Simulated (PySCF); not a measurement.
# PH (SMILES [PH]): UBLYP/cc-pVTZ

Aim: the vertical ionisation energy of PH at UBLYP/cc-pVTZ, from 2 runs. 

The calculation is run with PySCF 2.14.0.

6 further runs of the same task are left out: 6 set aside as unsound or not needed. Runs told in other sessions of the task aren't counted.

### Step 1. The structure to begin with

PH has 2 atoms, charge 0, and is taken as a triplet. As SMILES, `[PH]`. The shape is that of a GFN2-xTB optimisation.

Bond lengths: P1–H2 1.399 Å.

### Step 2. A single-point energy at UBLYP/cc-pVTZ

File input.py:

```python
from pyscf import gto, dft

mol = gto.M(
    atom='''
P      0.000000     0.000000     0.000000
H      0.000000     0.000000     2.643859
''',
    unit='bohr',
    basis='cc-pvtz',
    max_memory=1860,
    charge=0,
    spin=2,
    verbose=4,
)

calc0 = dft.UKS(mol, xc='blyp')
calc0.conv_tol = 1e-10
calc0.grids.level = 5
calc0.kernel()
if not calc0.converged:
    calc0 = calc0.newton().run(calc0.mo_coeff, calc0.mo_occ)

energy = calc0.e_tot
print('Final energy', energy)
```

The run is started by

```
OMP_NUM_THREADS=1 python input.py
```

Standard output:

```text
PySCF version 2.14.0

[INPUT] num. atoms = 2
[INPUT] num. electrons = 16
[INPUT] charge = 0
[INPUT] spin (= nelec alpha-beta = 2S) = 2
[INPUT] symmetry False subgroup None
[INPUT] Mole.unit = bohr
[INPUT] Symbol           X                Y                Z      unit          X                Y                Z       unit  Magmom
[INPUT]  1 P      0.000000000000   0.000000000000   0.000000000000 AA    0.000000000000   0.000000000000   0.000000000000 Bohr   0.0
[INPUT]  2 H      0.000000000000   0.000000000000   1.399069931686 AA    0.000000000000   0.000000000000   2.643859000000 Bohr   0.0

nuclear repulsion = 5.6735249497042
number of shells = 15
number of NR pGTOs = 75
number of NR cGTOs = 48
basis = cc-pvtz
ecp = {}

******** <class 'pyscf.dft.uks.UKS'> ********
method = UKS
initial guess = minao
damping factor = 0
level_shift factor = 0
DIIS = <class 'pyscf.scf.diis.CDIIS'>
diis_start_cycle = 1
diis_space = 8
diis_damp = 0
SCF conv_tol = 1e-10
SCF conv_tol_grad = None
SCF max_cycles = 50
direct_scf = True
direct_scf_tol = 1e-13
number electrons alpha = 9  beta = 7
XC library pyscf.dft.libxc version 7.0.0
    S. Lehtola, C. Steigemann, M. J.T. Oliveira, and M. A.L. Marques.,  SoftwareX 7, 1–5 (2018)
XC functionals = blyp
    A. D. Becke.,  Phys. Rev. A 38, 3098 (1988)
    C. Lee, W. Yang, and R. G. Parr.,  Phys. Rev. B 37, 785 (1988)
    B. Miehlich, A. Savin, H. Stoll, and H. Preuss.,  Chem. Phys. Lett. 157, 200 (1989)
radial grids:
    Treutler-Ahlrichs [JCP 102, 346 (1995); DOI:10.1063/1.469408] (M4) radial grids

becke partition: Becke, JCP 88, 2547 (1988); DOI:10.1063/1.454033
pruning grids: <function nwchem_prune>
grids dens level: 5
symmetrized grids: False
atomic radii adjust function: <function treutler_atomic_radii_adjust>
small_rho_cutoff = 0
Set gradient conv threshold to 1e-05
tot grids = 67128
init E= -341.79420491337
[... the frontier-level lines of each cycle are left out ...]


cycle= 1 E= -341.883546680909  delta_E= -0.0893  |g|= 0.0857  |ddm|= 0.727
cycle= 2 E= -341.886572572947  delta_E= -0.00303  |g|= 0.0313  |ddm|= 0.11
cycle= 3 E= -341.886860022609  delta_E= -0.000287  |g|= 0.0105  |ddm|= 0.0329
cycle= 4 E= -341.886935121438  delta_E= -7.51e-05  |g|= 0.00406  |ddm|= 0.019
cycle= 5 E= -341.886950364501  delta_E= -1.52e-05  |g|= 0.000381  |ddm|= 0.00576
cycle= 6 E= -341.886950462619  delta_E= -9.81e-08  |g|= 0.000133  |ddm|= 0.000512
cycle= 7 E= -341.886950476306  delta_E= -1.37e-08  |g|= 1.62e-05  |ddm|= 0.000188
cycle= 8 E= -341.886950476604  delta_E= -2.98e-10  |g|= 3.96e-06  |ddm|= 2.72e-05
cycle= 9 E= -341.88695047663  delta_E= -2.66e-11  |g|= 8.22e-07  |ddm|= 9.08e-06
Extra cycle  E= -341.886950476629  delta_E= 1.08e-12  |g|= 4.77e-07  |ddm|= 1.43e-06
converged SCF energy = -341.886950476629  <S^2> = 2.0046666  2S+1 = 3.0031094
Final energy -341.8869504766292
```

Run time: 3.3 s. Hardware: 1 thread of Arm Neoverse V1, shared host; peak memory 0.25 GiB.

### Step 3. The doublet cation, same level

File input.xyz:

```xyz
2
HP
P      0.000000     0.000000     0.000000
H      0.000000     0.000000     1.399070
```

File input.py:

```python
from pyscf import gto, dft

system = gto.Mole()
system.atom = 'input.xyz'
system.max_memory = 1860
system.verbose = 3
system.spin = 1
system.basis = 'cc-pvtz'
system.charge = 1
system.build()

calc0 = dft.UKS(system, xc='blyp')
calc0.conv_tol = 1e-10
calc0.grids.level = 5
calc0.kernel()
if not calc0.converged:
    calc0 = calc0.newton().run(calc0.mo_coeff, calc0.mo_occ)

energy = calc0.e_tot
print('E(%s) = %.9f' % ('BLYP', energy))
```

The run is started by

```
OMP_NUM_THREADS=1 python input.py
```

Standard output:

```text
converged SCF energy = -341.520429138972  <S^2> = 0.75348927  2S+1 = 2.0034862
E(BLYP) = -341.520429139
```

Wall time 3.3 s (1 thread of Arm Neoverse V1, shared host); peak memory 0.25 GiB.

### Step 4. Outcome

At UBLYP/cc-pVTZ:

| quantity | value |
| --- | --- |
| triplet PH: total energy | -341.88695 Eh |
| triplet PH: dipole moment | 0.46 D |
| triplet PH: HOMO energy (highest over α and β) | -5.82 eV |
| triplet PH: LUMO energy (lowest over α and β) | -3.99 eV |
| triplet PH: ⟨S²⟩ | 2.005 |
| doublet cation: total energy | -341.52043 Eh |
| doublet cation: HOMO energy (highest over α and β) | -14.39 eV |
| doublet cation: LUMO energy (lowest over α and β) | -14.11 eV |
| doublet cation: ⟨S²⟩ | 0.753 |
| vertical ionisation energy (to the doublet cation) | 9.974 eV |

Removing an electron at fixed nuclei costs 9.97 eV (230 kcal/mol).
